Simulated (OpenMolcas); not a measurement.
# O3LYP/ANO-S-VDZ run of BNH6 (SMILES [BH3-][NH3+]), part 2 of 2

OpenMolcas 26.06. The steps go on from the part before.

## Step 3: The distorted shape at the same level

The input, input.xyz:

```xyz
8

B     -0.788001     1.009651    -3.036053
N      0.206500    -0.255100     0.731700
H     -0.674901     0.030451    -3.741653
H     -1.929301     1.408551    -2.947853
H      0.007699     1.885451    -3.299053
H      0.140800     0.507000     1.398700
H      1.156600    -0.611300     0.755300
H     -0.414000    -0.996500     1.040500
```

The input, job.input:

```
* BH6N Kohn-Sham DFT

&GATEWAY
 Coord = input.xyz
 Basis = ANO-S-VDZ
 Group = NoSym

&SEWARD

&SCF
 KSDFT = O3LYP
 PrOrbitals = 1 1
```

On the command line:

```console
export MOLCAS_MEM=1860
pymolcas job.input > job.log
```

Log:

```text
--- Start Module: gateway ---

                                              &GATEWAY

                       available to each process: 1.9 GB of memory, 1 thread

++    Symmetry information:
      ---------------------

                    Character Table for C1

                             E
                    a        1  x, y, xy, Rz, z, xz, Ry, yz, Rx, I
--

++    Basis set information:
      ----------------------

      Basis set label: B.ANO-S...3S2P.

      Electronic valence basis set:
      ------------------
      Associated Effective Charge   5.000000 au
      Associated Actual Charge      5.000000 au
      Nuclear Model: Point charge

      Shell  nPrim  nBasis  Cartesian Spherical Contaminant
         s      10       3        X
         p       6       2        X

      Basis set label: N.ANO-S...3S2P.

      Electronic valence basis set:
      ------------------
      Associated Effective Charge   7.000000 au
      Associated Actual Charge      7.000000 au
      Nuclear Model: Point charge

      Shell  nPrim  nBasis  Cartesian Spherical Contaminant
         s      10       3        X
         p       6       2        X

      Basis set label: H.ANO-S...2S.

      Electronic valence basis set:
      ------------------
      Associated Effective Charge   1.000000 au
      Associated Actual Charge      1.000000 au
      Nuclear Model: Point charge

      Shell  nPrim  nBasis  Cartesian Spherical Contaminant
         s       7       2        X
--

++    Molecular structure info:
      -------------------------

                    ************************************************
                    **** Cartesian Coordinates / bohr, angstrom ****
                    ************************************************

     Center  Label                x              y              z                     x              y              z
        1      B1              -1.489106       1.907964      -5.737309             -0.788001       1.009651      -3.036053
        2      N2               0.390228      -0.482069       1.382713              0.206500      -0.255100       0.731700
        3      H3              -1.275378       0.057544      -7.070699             -0.674901       0.030451      -3.741653
        4      H4              -3.645851       2.661776      -5.570635             -1.929301       1.408551      -2.947853
        5      H5               0.014549       3.562986      -6.234307              0.007699       1.885451      -3.299053
        6      H6               0.266073       0.958091       2.643160              0.140800       0.507000       1.398700
        7      H7               2.185657      -1.155190       1.427310              1.156600      -0.611300       0.755300
        8      H8              -0.782347      -1.883112       1.966260             -0.414000      -0.996500       1.040500

                    ***************************************
                    *    InterNuclear Distances / bohr    *
                    ***************************************

               1 B1            2 N2            3 H3            4 H4            5 H5            6 H6
    1 B1       0.000000
    2 N2       7.742019        0.000000
    3 H3       2.290778        8.632821        0.000000
    4 H4       2.290755        8.632655        3.827709        0.000000
    5 H5       2.290651        8.632647        3.827739        3.827684        0.000000
    6 H6       8.614823        1.917864        9.876544        9.255923        9.255169        0.000000
    7 H7       8.615019        1.917979        9.255574        9.876585        9.256093        3.103071
    8 H8       8.614914        1.917911        9.256126        9.255293        9.876453        3.103194

               7 H7            8 H8
    7 H7       0.000000
    8 H8       3.103125        0.000000

                    *******************************************
                    *    InterNuclear Distances / angstrom    *
                    *******************************************

               1 B1            2 N2            3 H3            4 H4            5 H5            6 H6
    1 B1       0.000000
    2 N2       4.096900        0.000000
    3 H3       1.212228        4.568292        0.000000
    4 H4       1.212215        4.568204        2.025536        0.000000
    5 H5       1.212161        4.568200        2.025552        2.025523        0.000000
    6 H6       4.558768        1.014890        5.226442        4.898024        4.897625        0.000000
    7 H7       4.558872        1.014951        4.897839        5.226464        4.898114        1.642074
    8 H8       4.558816        1.014915        4.898131        4.897690        5.226394        1.642140

               7 H7            8 H8
    7 H7       0.000000
    8 H8       1.642103        0.000000

                    **************************************
                    *    Valence Bond Angles / degree    *
                    **************************************
                          Atom centers                 Phi
                      3 H3       1 B1       4 H4       113.33
                      3 H3       1 B1       5 H5       113.33
                      4 H4       1 B1       5 H5       113.33
                      6 H6       2 N2       7 H7       107.99
                      6 H6       2 N2       8 H8       108.00
                      7 H7       2 N2       8 H8       107.99
--

            Nuclear Potential Energy             28.89459180 au

--- Stop Module: gateway /rc=_RC_ALL_IS_WELL_ ---

--- Start Module: seward ---

                                              &SEWARD

                       available to each process: 1.9 GB of memory, 1 thread

               SEWARD will generate:
                  Multipole Moment integrals up to order  2
                  Kinetic Energy integrals
                  Nuclear Attraction integrals (point charge)
                  One-Electron Hamiltonian integrals
                  Velocity integrals
                  Orbital angular momentum around ( -0.4569   0.5953  -1.8269 )
                  Velocity quadrupole around ( -0.4569   0.5953  -1.8269 )
                  Two-Electron Repulsion integrals

                   Integrals are discarded if absolute value <: 1.00E-14
                   Integral cutoff threshold is set to       <: 1.00E-16

            Nuclear Potential Energy             28.89459180 au

      Basis set specifications :
      Symmetry species         a
      Basis functions           30

--- Stop Module: seward /rc=_RC_ALL_IS_WELL_ ---

--- Start Module: scf ---

                                                &SCF

                       available to each process: 1.9 GB of memory, 1 thread

 ###############################################################################
 ###     Minimized-density-differences option turned off!                    ###
 ###############################################################################
++    Input section:
      --------------

      Header of the integral files:

      Cartesian coordinates in angstrom:
      -----------------------------------------------------
      No.  Label        X            Y            Z
      -----------------------------------------------------
       1   B1        -0.78800100   1.00965100  -3.03605300
       2   N2         0.20650000  -0.25510000   0.73170000
       3   H3        -0.67490100   0.03045100  -3.74165300
       4   H4        -1.92930100   1.40855100  -2.94785300
       5   H5         0.00769900   1.88545100  -3.29905300
       6   H6         0.14080000   0.50700000   1.39870000
       7   H7         1.15660000  -0.61130000   0.75530000
       8   H8        -0.41400000  -0.99650000   1.04050000
      -----------------------------------------------------
      Nuclear repulsion energy =   28.89459180
--

++    Orbital specifications:
      -----------------------

      Symmetry species               1
                                     a
      Frozen orbitals                0
      Occupied orbitals              9
      Secondary orbitals            21
      Deleted orbitals               0
      Total number of orbitals      30
      Number of basis functions     30
--

      Molecular charge                           0.000

      Numerical integration parameters
      --------------------------------
      Radial quadrature type:                         MHL
      Size of radial grid:                            75
      Lebedev angular grid:                           29
      Angular grid pruned with the crowding factor:  3.00E+00
                                 and fading factor:  6.00E+00
      Screening threshold for integral computation:   1.00E-11
      Radial quadrature accuracy:                     1.00E-25
      Maximum batch size:                             128
      AO values are stored on disk
      The same grid will be used for all iterations.

      DFT functional specifications
      -----------------------------
      Using Libxc version: 6.2.2
      Please cite the following reference:
      S. Lehtola, C. Steigemann, M. J.T. Oliveira, and M. A.L. Marques.,  SoftwareX 7, 1–5 (2018) doi:10.1016/j.softx.2017.11.002

      * O3LYP
        - W.-M. Hoe, A. J. Cohen, and N. C. Handy.,  Chem. Phys. Lett. 341, 319–328 (2001) doi:10.1016/S0009-2614(01)00581-4
        - A. J. Cohen and N. C. Handy.,  Mol. Phys. 99, 607 (2001) doi:10.1080/00268970010023435

++    Optimization specifications:
      ----------------------------

      SCF Algorithm: Conventional
      D(i)-D(i-1) density differences are used
      Number of density matrices in core                 5
      Maximum number of NDDO SCF iterations            400
      Maximum number of HF SCF iterations              400
      Threshold for SCF energy change             1.00E-09
      Threshold for density matrix                1.00E-04
      Threshold for Fock matrix                   1.50E-04
      Threshold for linear dependence             1.00E-09
      Threshold at which DIIS is turned on        1.50E-01
      Maximum depth in the DIIS procedure                5
      Maximum depth in the BFGS Hessian update          30
      Threshold at which QNR/C2DIIS is turned on  7.50E-02
      Threshold for Norm(delta) (QNR/C2DIIS)      1.00E-03
      All orbitals punched on: SCFORB
--

      Input vectors read from INPORB
      Orbital file label: *Guess orbitals

++ Convergence information
                                   O3LYP      iterations: Energy and convergence statistics

Iter     Tot. O3LYP      One-elec.       Two-elec.     Energy      Max Dij or  Max Fij      DNorm      TNorm      AccCon     Time
         Energy          Energy          Energy        Change      Delta Norm                                                in Sec.
   1   -82.799868913  -176.397115330    64.702654622   0.00E+00    4.12E-01*   1.58E-01*    5.17E+00   3.50E+01   None         0.
   2   -83.015393095  -180.889218507    68.979233617  -2.16E-01*   3.27E-01*   7.45E-02*    2.17E+00   3.59E+01   EDIIS        0.
   3   -83.024952992  -177.116106991    65.196562203  -9.56E-03*   6.22E-02*   3.65E-02*    1.66E+00   3.51E+01   EDIIS        0.
   4   -83.082550596  -179.637179142    67.660036750  -5.76E-02*   5.23E-02*   1.64E-02*    3.50E-01   3.57E+01   c2DIIS       0.
   5   -83.085068084  -178.996159659    67.016499780  -2.52E-03*   7.50E-02*   1.58E-02*    3.14E-01   3.55E+01   QNRc2DIIS    0.
   6   -83.083196497  -179.508217210    67.530428918   1.87E-03*   4.00E-02*   2.39E-02*    3.17E-01   3.56E+01   QNRc2DIIS    0.
   7   -83.087832682  -179.098194376    67.115769899  -4.64E-03*   6.55E-03*   2.44E-03*    1.65E-01   3.55E+01   QNRc2DIIS    0.
   8   -83.087915042  -179.160862732    67.178355895  -8.24E-05*   4.31E-04    2.06E-04*    3.11E-02   3.56E+01   QNRc2DIIS    0.
   9   -83.087915395  -179.159600717    67.177093527  -3.53E-07*   8.09E-04    1.38E-04     1.78E-03   3.56E+01   QNRc2DIIS    0.
  10   -83.087915666  -179.158452816    67.175945356  -2.70E-07*   5.78E-05    9.14E-06     3.36E-03   3.56E+01   QNRc2DIIS    0.
  11   -83.087915667  -179.158383173    67.175875711  -1.22E-09*   3.70E-07    7.18E-08     2.40E-04   3.56E+01   QNRc2DIIS    0.
  12   -83.087915667  -179.158383506    67.175876043   4.26E-14*   1.06E-07    3.49E-08     1.70E-06   3.56E+01   QNRc2DIIS    0.
  13   -83.087915667  -179.158382709    67.175875247  -1.85E-13    3.56E-08    1.87E-08     3.96E-07   3.56E+01   QNRc2DIIS    0.

       Convergence after  13 Iterations
--

 *****************************************************************************************************************************
 *                                             SCF/KS-DFT Program, Final results                                             *
 *                                                       Final Results                                                       *
 *****************************************************************************************************************************

::    Total KS-DFT energy                             -83.0879156671
      One-electron energy                            -179.1583827091
      Two-electron energy                              67.1758752470
      Nuclear repulsion energy                         28.8945917951
      Kinetic energy (interpolated)                    82.5207597647
      Virial theorem                                    1.0068728875
      Total spin, S(S+1)                                0.0000000000
      Total spin, S                                     0.0000000000
      Max non-diagonal density matrix element           0.0000000337
      Max non-diagonal Fock matrix element              0.0000000103

      All orbitals with orbital energies smaller than  E(LUMO)+0.5 are printed

++    Molecular orbitals:
      -------------------

      Title: RKS-DFT orbitals

      Molecular orbitals for symmetry species 1: a

          Orbital            1         2         3         4         5         6         7         8         9        10
          Energy          -14.1827   -6.6950   -0.8547   -0.4866   -0.4692   -0.4692   -0.3152   -0.3152   -0.2513   -0.0883
          Occ. No.          2.0000    2.0000    2.0000    2.0000    2.0000    2.0000    2.0000    2.0000    2.0000    0.0000

          Orbital           11        12        13        14        15        16        17        18        19        20
          Energy           -0.0089    0.0541    0.0541    0.0795    0.1228    0.1490    0.1490    0.1895    0.1895    0.2218
          Occ. No.          0.0000    0.0000    0.0000    0.0000    0.0000    0.0000    0.0000    0.0000    0.0000    0.0000

          Orbital           21        22
          Energy            0.2219    0.2486
          Occ. No.          0.0000    0.0000

--

++    Molecular charges:
      ------------------

      Mulliken charges per centre and basis function type
      ---------------------------------------------------

                B1      N2      H3      H4      H5      H6      H7      H8
      1s       1.9979  1.9993  0.8905  0.8905  0.8905  0.6777  0.6777  0.6777
      2s       1.1250  1.5247  0.0165  0.0165  0.0165  0.0621  0.0621  0.0621
      2px      0.9751  1.2523  0.0000  0.0000  0.0000  0.0000  0.0000  0.0000
      2pz      0.1797  1.7353  0.0000  0.0000  0.0000  0.0000  0.0000  0.0000
      2py      0.9382  1.2746  0.0000  0.0000  0.0000  0.0000  0.0000  0.0000
      3s      -0.0048 -0.0108  0.0000  0.0000  0.0000  0.0000  0.0000  0.0000
      3px      0.0303 -0.0063  0.0000  0.0000  0.0000  0.0000  0.0000  0.0000
      3pz      0.0022  0.0227  0.0000  0.0000  0.0000  0.0000  0.0000  0.0000
      3py      0.0290 -0.0050  0.0000  0.0000  0.0000  0.0000  0.0000  0.0000
      Total    5.2726  7.7868  0.9071  0.9071  0.9070  0.7398  0.7398  0.7398

      N-E     -0.2726 -0.7868  0.0929  0.0929  0.0930  0.2602  0.2602  0.2602

      Total electronic charge=   18.000000

      Total            charge=   -0.000000
--

++    Static properties:
      ------------------

      LoProp Charges per center

                   B1       N2       H3       H4       H5       H6       H7       H8
      Nuclear      5.0000   7.0000   1.0000   1.0000   1.0000   1.0000   1.0000   1.0000
      Electronic  -5.1017  -7.7214  -0.9704  -0.9704  -0.9704  -0.7552  -0.7552  -0.7552

      Total       -0.1017  -0.7214   0.0296   0.0296   0.0296   0.2448   0.2448   0.2448
--

++    Natural Bond Order analysis
      ---------------------------
      Based on LoProp computed density
      -------------------------------------------------------------------------------------
      Atom A       Atom B       Bond Order
        B1           H3             0.778
      -------------------------------------------------------------------------------------
      NBO located      1.555 electrons involved in    1 bonds.
      NBO located      0.996 non-bonded electrons on atom B1
      NBO located      1.000 non-bonded electrons on atom N2
      The remaining    7.683 electrons are to be considered as diffuse
--

++    Molecular properties:
      ---------------------

      Charge (e):
                      =   -0.0000
      Dipole Moment (debye):
      Origin of the operator (angstrom)=   -0.2418    0.3150   -0.9667
                   X=  7.2212E-01               Y= -9.1808E-01               Z=  2.7354E+00           Total=  2.9743E+00
      Quadrupole Moment (debye*angstrom):
      Origin of the operator (angstrom)=   -0.2418    0.3150   -0.9667
                  XX= -1.5630E+01              XY= -3.4533E-01              XZ=  1.0293E+00              YY= -1.5462E+01
                  YZ= -1.3090E+00              ZZ= -1.2003E+01
      In traceless form (debye*angstrom)
                  XX= -1.8977E+00              XY= -5.1799E-01              XZ=  1.5440E+00              YY= -1.6455E+00
                  YZ= -1.9635E+00              ZZ=  3.5432E+00
--

--- Stop Module: scf /rc=_RC_ALL_IS_WELL_ ---
--- Module scf spent 2 seconds ---

.##################.
.# Happy landing! #.
.##################.

    Timing: Wall=3.85 User=3.03 System=0.82
```

Run time: 4.2 s. Hardware: 1 thread of Arm Neoverse V1, shared host; peak memory 0.37 GiB.

## Step 4: Results

The summary covers parts 1 to 2.

Level: O3LYP/ANO-S-VDZ.

| quantity | value |
| --- | --- |
| first shape: total energy | -83.15892 Eh |
| first shape: dipole moment | 5.91 D |
| first shape: HOMO energy | -6.96 eV |
| first shape: LUMO energy | -1.07 eV |
| first shape: HOMO–LUMO gap | 5.89 eV |
| distorted shape: total energy | -83.08792 Eh |
| distorted shape: dipole moment | 2.97 D |
| distorted shape: HOMO energy | -6.84 eV |
| distorted shape: LUMO energy | -2.40 eV |
| distorted shape: HOMO–LUMO gap | 4.43 eV |
| energy change with the B1–N2 bond stretched from 1.639 to 4.097 Å | 1.932 eV |

What this shows: With the B1–N2 bond stretched from 1.639 to 4.097 Å the energy rises by 1.93 eV (45 kcal/mol). The first shape isn't relaxed at this level, so the change isn't measured from a minimum. Mulliken charges (distorted shape) run from -0.79 on N2 to +0.26 on H6; they depend strongly on the basis.
